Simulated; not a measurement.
Chalcopyrite AgAlSe2 was calculated with r²SCAN-D4 (plane waves, PAW).

Settings: plane-wave cutoff 560 eV, 8×8×8 k mesh, Fermi–Dirac smearing 0.01 eV, no spin polarisation, scalar-relativistic PAW data made under PBE.

The cell is scaled about its equilibrium volume:

Shape and atoms are relaxed at each volume.

```csv
V (Å³/atom),P (GPa),direct gap at Γ (eV),c (Å),a (Å)
23.338,2.73,1.959,10.658,5.919
23.824,1.29,1.890,10.778,5.947
24.311,0.00,1.824,10.873,5.981
24.797,-1.16,1.763,10.960,6.017
25.283,-2.19,1.705,11.045,6.052
```

A straight line through the gaps at Γ against ln V gives a volume deformation potential dE_g(Γ)/d ln V of -3.2 eV: the gap at Γ widens under compression.

Measured, for comparison: band gap 2.55 eV (temperature not stated, no zero-point or thermal correction, direct or pseudo-direct at Γ; as tabulated in Ghosh et al. (2024), arXiv:2401.16805).

Note: the bulk modulus comes from volumes at which shape and atoms were relaxed.

Spin–orbit coupling is not included.
